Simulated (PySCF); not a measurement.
# tetramethylsilane (C4H12Si): NMR shifts

What NMR shifts should tetramethylsilane (C4H12Si) (`C[Si](C)(C)C`) show?

Programs: PySCF 2.14.0, with density-fitted response routines of our own. Each step states its level of theory. These are calculated values for one molecule in the gas phase, unless marked as measured. Atoms are numbered from 0 throughout.

## (1) Starting geometry

17 atoms, charge 0, multiplicity 1; geometry from: GFN2-xTB.

Bonds of the start (Å): C0–Si1 1.91, Si1–C2 1.91, Si1–C3 1.91, Si1–C4 1.91, C0–H5 1.09, C0–H6 1.09, C0–H7 1.09, C2–H8 1.09, C2–H9 1.09, C2–H10 1.09, C3–H11 1.09, C3–H12 1.09, C3–H13 1.09, C4–H14 1.09, C4–H15 1.09, C4–H16 1.09.

## (2) NMR shieldings: PBE0/pcSseg-1

Job settings and geometry (Å):

```
{"job": {"kind": "nmr", "xc": "PBE0", "basis": "pcSseg-1"}, "charge": 0, "multiplicity": 1}
C     -0.406572    -1.213421    -1.419378
Si    -0.001168    -0.000673    -0.001754
C      0.008130     1.785545    -0.675355
C     -1.319794    -0.154927     1.370252
C      1.716091    -0.415535     0.721562
H     -1.379676    -1.003559    -1.853159
H     -0.418731    -2.241638    -1.070248
H      0.327027    -1.147965    -2.217335
H      0.242457     2.501867     0.106393
H     -0.958122     2.057909    -1.089187
H      0.746490     1.907664    -1.462097
H     -2.312057     0.075313     0.994143
H     -1.350945    -1.160472     1.779082
H     -1.116988     0.525824     2.191677
H      1.746276    -1.426357     1.117085
H      2.493128    -0.336762    -0.032799
H      1.977455     0.259220     1.531210
```

With the program's defaults for keys left out, this is: GIAO PBE0/pcSseg-1 NMR shielding, non-relativistic, gas phase.

What will the session give for the following? shieldings of C, H, Si (PBE0/pcSseg-1, a mean where the table joins atoms). Wanted: shieldings of C, H, Si.

As calculated:

```
                                                                  quantity                                                         value
shieldings of C, H, Si (PBE0/pcSseg-1, a mean where the table joins atoms)                              C0 186.9, H5 31.7, Si1 349.2 ppm
                                  measured, and computed on the same scale  H5 σ 33.48, 31.72; C0 σ 186.4, 186.9; Si1 σ 379.0, 349.2 ppm
```

The one measured 1H shielding is missed by -1.76 ppm (computed less measured, unscaled). The one measured 13C shielding is missed by +0.5 ppm (computed less measured, unscaled). The one measured 29Si shielding is missed by -29.8 ppm (computed less measured, unscaled). Vibration, temperature and solvent are missing from the calculation, and it holds one conformer, so part of the miss against the measured shifts is not the functional's.

**Sources of the measured values.**

Jackowski, Wilczek, Molecules 2024, 29, 2617 reports: 1H shielding of H5, H6, H7, H8, H9 and 7 more (neat liquid) 33.48 ppm; 13C shielding of C0, C2, C3, C4 (neat liquid) 186.42 ppm; 29Si shielding of Si1 (neat liquid) 379 ppm.

The PBE0/pcSseg-1 NMR shielding run behind this (17 atoms in its input) took 22 s (wall time) on one thread (processor not recorded).
